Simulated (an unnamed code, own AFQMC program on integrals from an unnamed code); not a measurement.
**MgSi (singlet): quantum Monte Carlo beside coupled cluster, cc-pVTZ**

Aim: compute MgSi (singlet) with auxiliary-field quantum Monte Carlo on the same integrals as coupled cluster, and set the energies side by side.

Method: cc-pVTZ, frozen cores; program: unnamed code, Gaussian basis, and an in-house AFQMC program on its integrals; all values are calculated.

The runs, in order: PBE (unrestricted); r2SCAN (unrestricted); PBE0 (unrestricted); B3LYP (unrestricted); wB97M-V (unrestricted); B2PLYP (unrestricted); CCSD(T) on RHF; CCSDT(Q) on RHF; CCSD(T) on RHF; CCSD(T) on RHF; Phaseless AFQMC, CISD trial on RHF; Phaseless AFQMC, single-determinant trial on RHF; Free-projection AFQMC, CISD trial on RHF; UHF; CCSD(T) on UHF; CCSDT(Q) on UHF; Phaseless AFQMC, CISD trial on UHF; Free-projection AFQMC, CISD trial on UHF.

1 further run of the same task is left out (it didn't finish).

### 1 The geometry

The geometry is a PBE0/def2-TZVP stationary point (not a proven minimum).

2 atoms, charge 0, spin multiplicity 1.

Atoms are counted from 1 here; the program's logs count them from 0.

Bond lengths: Si1–Mg2 2.532 Å.

### 2 PBE (unrestricted)

in.yaml

```yaml
crystal:
  periodic: [false, false, false]
  atoms:
    - {symbol: Si, position_ang: [0.000000, 0.000000, 0.000000]}
    - {symbol: Mg, position_ang: [0.000000, 0.000000, 2.532400]}
basis:
  gaussian: {orbitals: cc-pVTZ}
magnetization: {spin_polarized: true, initial_magnetization: 0}
hamiltonian: {xc: {name: PBE}}
output: {orbitals: {seedname: orbitals}}
```

Launch:

```console
dft run in.yaml --threads 1 --pin off --events-out ev --progress --plain --max-ram 1843MiB
```

The log of the run:

```text
Functional definition: PBE
  name "PBE"
  cite "Perdew, Burke & Ernzerhof, Phys. Rev. Lett. 77, 3865 (1996) doi:10.1103/PhysRevLett.77.3865"
  parent pbe
  parameter kappa = 0.804
  parameter beta = 0.06672455060314922
  exchange = pbe_x(kappa = kappa, mu = beta*pi^2/3)
  correlation = pbe_c(beta = beta)
549 factors; their error is unknown
mean field evaluation 1: about -13307.6056 eV, gradient 1.6e1 eV
mean field evaluation 2: about -13278.7437 eV, gradient 4.1e1 eV
mean field evaluation 4: about -13311.1295 eV, gradient 4.7e0 eV
mean field evaluation 8: about -13311.3752 eV, gradient 2.1e0 eV
mean field evaluation 16: about -13311.3814 eV, gradient 5.1e-5 eV
mean field evaluation 32: about -13312.1758 eV, gradient 1.7e-5 eV
mean field evaluation 64: about -13312.1759 eV, gradient 8.5e-2 eV
mean field evaluation 96: about -13311.2210 eV, gradient 3.4e0 eV
mean field evaluation 128: about -13311.5980 eV, gradient 3.6e0 eV
mean field -13312.17578354 eV, -489.2134367284 hartree, gradient 1.3e-5 eV, S^2 1.011048; 12 other end points of the search recorded, 0 dependent functions left out
reference -13312.17581781 eV, -489.2134379878 hartree; 13, 13 occupied and 55, 55 virtual orbitals, 549 factors
Total energy: -13312.17581781 eV, -489.2134379878 hartree
```

It took 11 s on 1 thread of Arm Neoverse V2, shared host.

From the report: ⟨S²⟩ of the determinant 1.011 (pure singlet: 0.00). The determinant is far from a pure spin state, so its energy mixes those of several spin states (harmless only where they are near-degenerate, as at dissociation).

### 3 r2SCAN (unrestricted)

Changes to in.yaml since step 2:

```diff
@@ -8,3 +8,2 @@
 magnetization: {spin_polarized: true, initial_magnetization: 0}
-hamiltonian: {xc: {name: PBE}}
-output: {orbitals: {seedname: orbitals}}
+hamiltonian: {xc: {name: r2SCAN}}
```

The command is unchanged.

The log of the run, shortened:

```text
Functional definition: r2SCAN
  name "r2SCAN"
  cite "Furness, Kaplan, Ning, Perdew & Sun, J. Phys. Chem. Lett. 11, 8208 (2020) doi:10.1021/acs.jpclett.0c02405"
  cite "Furness, Kaplan, Ning, Perdew & Sun, J. Phys. Chem. Lett. 11, 9248 (2020) doi:10.1021/acs.jpclett.0c03077"
  parent r2scan
[...]
549 factors; their error is unknown
[...]
mean field -13317.97183512 eV, -489.4264376952 hartree, gradient 1.4e-6 eV, S^2 1.022810; 14 other end points of the search recorded, 0 dependent functions left out
reference -13317.97185596 eV, -489.4264384610 hartree; 13, 13 occupied and 55, 55 virtual orbitals, 549 factors
Total energy: -13317.97185596 eV, -489.4264384610 hartree
```

It took 69 s on 1 thread of Arm Neoverse V2, shared host.

From the report: ⟨S²⟩ of the determinant 1.023 (pure singlet: 0.00). The determinant is far from a pure spin state, so its energy mixes those of several spin states (harmless only where they are near-degenerate, as at dissociation).

### 4 PBE0 (unrestricted)

Changes to in.yaml since step 3:

```diff
@@ -8,2 +8,3 @@
 magnetization: {spin_polarized: true, initial_magnetization: 0}
-hamiltonian: {xc: {name: r2SCAN}}
+hamiltonian: {xc: {name: PBE0}}
+output: {orbitals: {seedname: orbitals}}
```

Launched as before.

The log of the run, shortened:

```text
Functional definition: PBE0
  name "PBE0"
  cite "Adamo & Barone, J. Chem. Phys. 110, 6158 (1999) doi:10.1063/1.478522"
  cite "Perdew, Burke & Ernzerhof, Phys. Rev. Lett. 77, 3865 (1996) doi:10.1103/PhysRevLett.77.3865"
  parent pbe
[...]
572 factors; their error is unknown
[...]
mean field -13313.25615389 eV, -489.2531396063 hartree, gradient 5.3e-6 eV, S^2 1.014387; 9 other end points of the search recorded, 0 dependent functions left out
reference -13313.25617957 eV, -489.2531405499 hartree; 13, 13 occupied and 55, 55 virtual orbitals, 572 factors
Total energy: -13313.25617957 eV, -489.2531405499 hartree
```

Wall time 15 s (1 thread of Arm Neoverse V2, shared host).

From the report: ⟨S²⟩ of the determinant 1.014 (pure singlet: 0.00). The determinant is far from a pure spin state, so its energy mixes those of several spin states (harmless only where they are near-degenerate, as at dissociation).

### 5 B3LYP (unrestricted)

Changes to in.yaml since step 4:

```diff
@@ -8,3 +8,2 @@
 magnetization: {spin_polarized: true, initial_magnetization: 0}
-hamiltonian: {xc: {name: PBE0}}
-output: {orbitals: {seedname: orbitals}}
+hamiltonian: {xc: {name: B3LYP}}
```

Launched as before.

The log of the run, shortened:

```text
Functional definition: B3LYP
  name "B3LYP"
  cite "Stephens, Devlin, Chabalowski & Frisch, J. Phys. Chem. 98, 11623 (1994) doi:10.1021/j100096a001"
  cite "Becke, Phys. Rev. A 38, 3098 (1988) doi:10.1103/PhysRevA.38.3098"
  cite "Lee, Yang & Parr, Phys. Rev. B 37, 785 (1988) doi:10.1103/PhysRevB.37.785"
  cite "Vosko, Wilk & Nusair, Can. J. Phys. 58, 1200 (1980) doi:10.1139/p80-159"
[...]
558 factors; their error is unknown
[...]
mean field -13320.53483124 eV, -489.5206260654 hartree, gradient 6.4e-6 eV, S^2 1.009823; 11 other end points of the search recorded, 0 dependent functions left out
reference -13320.53501288 eV, -489.5206327404 hartree; 13, 13 occupied and 55, 55 virtual orbitals, 558 factors
Total energy: -13320.53501288 eV, -489.5206327404 hartree
```

Wall time 16 s (1 thread of Arm Neoverse V2, shared host).

From the report: ⟨S²⟩ of the determinant 1.010 (pure singlet: 0.00). The determinant is far from a pure spin state, so its energy mixes those of several spin states (harmless only where they are near-degenerate, as at dissociation).

### 6 wB97M-V (unrestricted)

Changes to in.yaml since step 5:

```diff
@@ -8,2 +8,3 @@
 magnetization: {spin_polarized: true, initial_magnetization: 0}
-hamiltonian: {xc: {name: B3LYP}}
+hamiltonian: {xc: {name: wB97M-V}}
+output: {orbitals: {seedname: orbitals}}
```

Same command.

The log of the run, shortened:

```text
Functional definition: wB97M-V
  name "wB97M-V"
  cite "Mardirossian & Head-Gordon, J. Chem. Phys. 144, 214110 (2016) doi:10.1063/1.4952647"
  cite "Becke, J. Chem. Phys. 107, 8554 (1997) doi:10.1063/1.475007"
  cite "Vydrov & Van Voorhis, J. Chem. Phys. 133, 244103 (2010) doi:10.1063/1.3521275"
  # Of w^i u^j: cxij and so on, Table III.
[...]
  gx(w, u) = 1 - cx + cx01*u + cx10*w
  gss(w, u) = css00 + css04*u^4 + css10*w + css20*w^2 + css43*w^4*u^3
  gos(w, u) = cos00 + cos10*w + (cos20 + cos21*u)*w^2 + (cos60 + cos61*u)*w^6
[...]
      + integral(e_c_pw_mod_opposite_spin*gos(b97_w_opposite, b97_u_opposite)) + vv10(b, c)
558 factors; their error is unknown
118 factors; integrals over basis functions are off by at most 1.2e-4 eV
[...]
mean field -13318.33067158 eV, -489.4396246919 hartree, gradient 2.4e-5 eV, S^2 1.002979; 8 other end points of the search recorded, 0 dependent functions left out
reference -13318.33070870 eV, -489.4396260561 hartree; 13, 13 occupied and 55, 55 virtual orbitals, 558 factors
Total energy: -13318.33070870 eV, -489.4396260561 hartree
```

Run time: 45 s. Hardware: 1 thread of Arm Neoverse V2, shared host; peak memory 0.26 GiB.

From the report: ⟨S²⟩ of the determinant 1.003 (pure singlet: 0.00). The determinant is far from a pure spin state, so its energy mixes those of several spin states (harmless only where they are near-degenerate, as at dissociation).

### 7 B2PLYP (unrestricted)

Changes to in.yaml since step 6:

```diff
@@ -8,3 +8,3 @@
 magnetization: {spin_polarized: true, initial_magnetization: 0}
-hamiltonian: {xc: {name: wB97M-V}}
-output: {orbitals: {seedname: orbitals}}
+hamiltonian: {xc: {name: B2PLYP}}
+correlation: {electrons: outside_noble_gas}
```

Same command.

The log of the run, shortened:

```text
Functional definition: B2PLYP
  name "B2PLYP"
  cite "Grimme, J. Chem. Phys. 124, 034108 (2006) doi:10.1063/1.2148954"
  cite "Becke, Phys. Rev. A 38, 3098 (1988) doi:10.1103/PhysRevA.38.3098"
  cite "Lee, Yang & Parr, Phys. Rev. B 37, 785 (1988) doi:10.1103/PhysRevB.37.785"
[...]
407 factors; integrals over basis functions are off by at most 7.0e-4 eV
[...]
mean field -13312.00200632 eV, -489.2070505332 hartree, gradient 8.9e-6 eV, S^2 1.190934; 11 other end points of the search recorded, 0 dependent functions left out
10 core orbitals not correlated: weight in the atoms' cores, before any rotation towards them, 1.000 or more for the frozen orbitals, at most 0.000 for the correlated occupied ones
reference -13312.00212096 eV, -489.2070547463 hartree; 3, 3 occupied and 55, 55 virtual orbitals, 407 factors
second order -3.50558692 eV of doubles, -0.00000000 eV of singles
Total energy: -13312.94862943 eV, -489.2418382910 hartree
```

It took 20 s on 1 thread of Arm Neoverse V2, shared host.

From the report: ⟨S²⟩ of the determinant 1.191 (pure singlet: 0.00). The determinant is far from a pure spin state, so its energy mixes those of several spin states (harmless only where they are near-degenerate, as at dissociation).

### 8 CCSD(T) on RHF

in.yaml

```yaml
crystal:
  periodic: [false, false, false]
  atoms:
    - {symbol: Si, position_ang: [0.000000, 0.000000, 0.000000]}
    - {symbol: Mg, position_ang: [0.000000, 0.000000, 2.532400]}
basis:
  gaussian: {orbitals: cc-pVTZ}
magnetization: {spin_polarized: false}
correlation: {method: ccsd_t, electrons: outside_noble_gas, hamiltonian_folder: ham}
```

The command is unchanged.

The log of the run, shortened:

```text
Functional definition: HF
  name "HF"
  cite "Fock, Z. Phys. 61, 126 (1930) doi:10.1007/BF01340294"
  parent pbe
[...]
407 factors; integrals over basis functions are off by at most 7.0e-4 eV
[...]
mean field -13290.66297926 eV, -488.4228557529 hartree, gradient 2.8e-6 eV, S^2 0.000000; 7 other end points of the search recorded, 0 dependent functions left out; unrestricted orbitals would lower it
[...]
determinant -13290.66297926 eV, -488.4228557529 hartree, with singles and doubles -13294.80567817 eV, -488.5750971299 hartree
determinant -13289.02450209 eV, -488.3626428274 hartree, with singles and doubles -13292.89931528 eV, -488.5050395857 hartree
unrestricted determinant -13292.20244747 eV, -488.4794301659 hartree, S^2 1.7243
10 core orbitals not correlated: weight in the atoms' cores, before any rotation towards them, 1.000 or more for the frozen orbitals, at most 0.000 for the correlated occupied ones
reference -13290.66297926 eV, -488.4228557529 hartree; 3, 3 occupied and 55, 55 virtual orbitals, 407 factors
second order -3.32249456 eV of doubles, -0.00000000 eV of singles
cycle   1  -4.04150882 eV  change   -7.0e-2 eV  update   3.2e-2
[...]
cycle  13  -4.08246078 eV  change    9.3e-7 eV  update   4.5e-6
perturbative correction -0.28058676 eV, -0.0103113734 hartree
Total energy: -13295.02602680 eV, -488.5831947928 hartree
```

It took 2.6 s on 1 thread of Arm Neoverse V2, shared host.

From the report: correlation -4.3630 eV; T1 0.033; largest double amplitude 0.18.

This run also writes the integrals to the folder ham.

### 9 CCSDT(Q) on RHF

Changes to in.yaml since step 8:

```diff
@@ -8,2 +8,2 @@
 magnetization: {spin_polarized: false}
-correlation: {method: ccsd_t, electrons: outside_noble_gas, hamiltonian_folder: ham}
+correlation: {method: ccsdt_q, electrons: outside_noble_gas}
```

Same command.

The log of the run, shortened:

```text
Functional definition: HF
  name "HF"
  cite "Fock, Z. Phys. 61, 126 (1930) doi:10.1007/BF01340294"
  parent pbe
[...]
764 factors; integrals over basis functions are off by at most 1.5e-7 eV
[...]
mean field -13290.66297863 eV, -488.4228557296 hartree, gradient 2.6e-6 eV, S^2 0.000000; 7 other end points of the search recorded, 0 dependent functions left out; unrestricted orbitals would lower it
[...]
determinant -13290.66297863 eV, -488.4228557296 hartree, with singles and doubles -13294.80569368 eV, -488.5750977000 hartree
determinant -13289.02450566 eV, -488.3626429585 hartree, with singles and doubles -13292.89933714 eV, -488.5050403893 hartree
unrestricted determinant -13292.20245375 eV, -488.4794303970 hartree, S^2 1.7243
10 core orbitals not correlated: weight in the atoms' cores, before any rotation towards them, 1.000 or more for the frozen orbitals, at most 0.000 for the correlated occupied ones
reference -13290.66297863 eV, -488.4228557296 hartree; 3, 3 occupied and 55, 55 virtual orbitals, 764 factors
second order -3.32251525 eV of doubles, -0.00000000 eV of singles
cycle   1  -3.74275172 eV  change   -4.2e-1 eV  update   1.1e-1
[...]
cycle  27  -4.49805541 eV  change    5.4e-7 eV  update   3.8e-7
perturbative correction -0.08791418 eV, -0.0032307867 hartree
WARN: these amplitudes may be one of several solutions (largest doubles amplitude 0.59, level shift 0.00 eV)
Total energy: -13295.24894822 eV, -488.5913870035 hartree
```

Wall time 13 s (1 thread of Arm Neoverse V2, shared host).

From the report: correlation -4.5860 eV; T1 0.030; largest double amplitude 0.59. The report flags that the cluster equations may have other roots.

### 10 CCSD(T) on RHF

Changes to in.yaml since step 9:

```diff
@@ -6,4 +6,4 @@
 basis:
-  gaussian: {orbitals: cc-pVTZ}
+  gaussian: {orbitals: def2-TZVPP}
 magnetization: {spin_polarized: false}
-correlation: {method: ccsdt_q, electrons: outside_noble_gas}
+correlation: {method: ccsd_t, electrons: outside_noble_gas}
```

Launched as before.

The log of the run, shortened:

```text
Functional definition: HF
  name "HF"
  cite "Fock, Z. Phys. 61, 126 (1930) doi:10.1007/BF01340294"
  parent pbe
[...]
529 factors; integrals over basis functions are off by at most 8.2e-4 eV
[...]
mean field -13290.33194116 eV, -488.4106903271 hartree, gradient 1.3e-6 eV, S^2 0.000000; 7 other end points of the search recorded, 0 dependent functions left out; unrestricted orbitals would lower it
determinant -13290.33194116 eV, -488.4106903271 hartree, with singles and doubles -13294.40681969 eV, -488.5604393510 hartree
determinant -13288.68411604 eV, -488.3501338708 hartree, with singles and doubles -13292.49328572 eV, -488.4901182747 hartree
unrestricted determinant -13291.85919827 eV, -488.4668159908 hartree, S^2 1.7202
10 core orbitals not correlated: weight in the atoms' cores, before any rotation towards them, 1.000 or more for the frozen orbitals, at most 0.000 for the correlated occupied ones
reference -13290.33194116 eV, -488.4106903271 hartree; 3, 3 occupied and 61, 61 virtual orbitals, 529 factors
second order -3.25241384 eV of doubles, -0.00000000 eV of singles
cycle   1  -3.99531115 eV  change   -7.5e-2 eV  update   3.2e-2
[...]
cycle  13  -4.03565664 eV  change   -3.3e-7 eV  update   4.0e-6
perturbative correction -0.27374474 eV, -0.0100599335 hartree
Total energy: -13294.64134254 eV, -488.5690579066 hartree
```

Wall time 3.1 s (1 thread of Arm Neoverse V2, shared host).

From the report: correlation -4.3094 eV; T1 0.032; largest double amplitude 0.19.

### 11 CCSD(T) on RHF

Changes to in.yaml since step 10:

```diff
@@ -6,3 +6,3 @@
 basis:
-  gaussian: {orbitals: def2-TZVPP}
+  gaussian: {orbitals: "def2-QZVPP.json"}
 magnetization: {spin_polarized: false}
```

Launched as before.

The log of the run, shortened:

```text
Functional definition: HF
  name "HF"
  cite "Fock, Z. Phys. 61, 126 (1930) doi:10.1007/BF01340294"
  parent pbe
[...]
826 factors; integrals over basis functions are off by at most 1.1e-3 eV
[...]
mean field -13290.78496069 eV, -488.4273384876 hartree, gradient 1.2e-6 eV, S^2 0.000000; 6 other end points of the search recorded, 0 dependent functions left out; unrestricted orbitals would lower it
[...]
determinant -13290.78496069 eV, -488.4273384876 hartree, with singles and doubles -13295.11049183 eV, -488.5862988252 hartree
determinant -13289.13300211 eV, -488.3666301295 hartree, with singles and doubles -13293.17137620 eV, -488.5150376402 hartree
unrestricted determinant -13292.31954091 eV, -488.4837332706 hartree, S^2 1.7282
10 core orbitals not correlated: weight in the atoms' cores, before any rotation towards them, 1.000 or more for the frozen orbitals, at most 0.000 for the correlated occupied ones
reference -13290.78496069 eV, -488.4273384876 hartree; 3, 3 occupied and 120, 120 virtual orbitals, 826 factors
second order -3.50964962 eV of doubles, -0.00000000 eV of singles
cycle   1  -4.14903053 eV  change   -1.2e-1 eV  update   3.8e-2
[...]
cycle  13  -4.20064225 eV  change   -1.4e-6 eV  update   5.3e-6
perturbative correction -0.30334354 eV, -0.0111476694 hartree
Total energy: -13295.28894647 eV, -488.5928569123 hartree
```

Wall time 14 s (1 thread of Arm Neoverse V2, shared host); peak memory 0.52 GiB.

From the report: correlation -4.5040 eV; T1 0.032; largest double amplitude 0.17.

### 12 Phaseless AFQMC, CISD trial on RHF

It reads the integrals that the CCSD(T) run on this determinant wrote.

Launch:

```console
afqmc ham --method phaseless --trial cisd --walkers 60 --populations 1 --least-time 40 --time-step 0.005 --steps-per-block 50 --equilibration-blocks 28 --max-blocks 300 --target-error 0.00029 --factor-cut 1e-05 --seed 1751 --release-times 0.24,0.51,0.99,1.62,2.4 --release-step 0.03 --release-every 4 --taylor-order 6
```

The log of the run:

```text
orbitals 58  electrons 3 3  factors 392 of 407
reference energy -488.42285575 Eh
CCSD correlation -0.15002754 Eh in 15 cycles, weight of the determinant in the CISD state 0.8050
energy of the start -488.572883 Eh
 block  time / (1/Eh)  mean weight  energy / Eh
     1     0.250  1.0009  -488.571649
     2     0.500  0.9999  -488.571950
     3     0.750  1.0001  -488.572453
     4     1.000  1.0007  -488.573817
     5     1.250  0.9991  -488.573544
     6     1.500  1.0001  -488.574083
     7     1.750  0.9987  -488.574731
     8     2.000  1.0001  -488.574318
     9     2.250  1.0015  -488.576704
    10     2.500  1.0002  -488.575819
    17     4.250  0.9992  -488.578175
    25     6.250  1.0006  -488.582394
    33     8.250  1.0001  -488.584904
    41    10.250  0.9992  -488.578576
    49    12.250  0.9980  -488.577637
    57    14.250  1.0005  -488.588518
    65    16.250  1.0003  -488.585147
    73    18.250  1.0003  -488.579225
    81    20.250  0.9987  -488.584301
    89    22.250  1.0008  -488.576663
    97    24.250  0.9987  -488.581606
   105    26.250  0.9994  -488.578375
   113    28.250  0.9997  -488.585962
   121    30.250  0.9966  -488.584765
   129    32.250  0.9995  -488.589283
   137    34.250  1.0016  -488.592551
   145    36.250  0.9982  -488.580130
   153    38.250  1.0012  -488.588019
   161    40.250  1.0002  -488.588316
   169    42.250  1.0006  -488.591351
   177    44.250  0.9989  -488.595946
   185    46.250  0.9987  -488.582769
   193    48.250  0.9995  -488.588732
   201    50.250  1.0030  -488.588479
   209    52.250  0.9994  -488.584906
   217    54.250  0.9999  -488.590093
   225    56.250  1.0008  -488.585101
   233    58.250  0.9981  -488.579175
   241    60.250  1.0009  -488.593116
   249    62.250  1.0012  -488.594409
   257    64.250  1.0033  -488.580121
   265    66.250  1.0000  -488.588140
   273    68.250  1.0003  -488.591700
   281    70.250  1.0021  -488.589653
   289    72.250  1.0004  -488.584715
   297    74.250  1.0005  -488.588042
   305    76.250  1.0009  -488.584598
   313    78.250  1.0014  -488.587568
   321    80.250  1.0001  -488.594516
blocks merged  error / Eh  count
     1  0.000349  300
     2  0.000452  150
     4  0.000585  75
     8  0.000702  37
    16  0.000859  18
    32  0.000976  9
released: time / (1/Eh)  energy / Eh  error  mean overlap
  0.24  -488.585805  0.000876  0.9980
  0.51  -488.586888  0.000995  0.9910
  0.99  -488.587016  0.000989  1.0132
  1.62  -488.589126  0.001044  1.0030
  2.40  -488.588613  0.001081  1.0261
energy -488.585760 +/- 0.000859 Eh
```

Energy -13295.0958 ± 0.0234 eV. Caveats: constraint bias not in the error; error above the target.

[end of part 1 of 2]
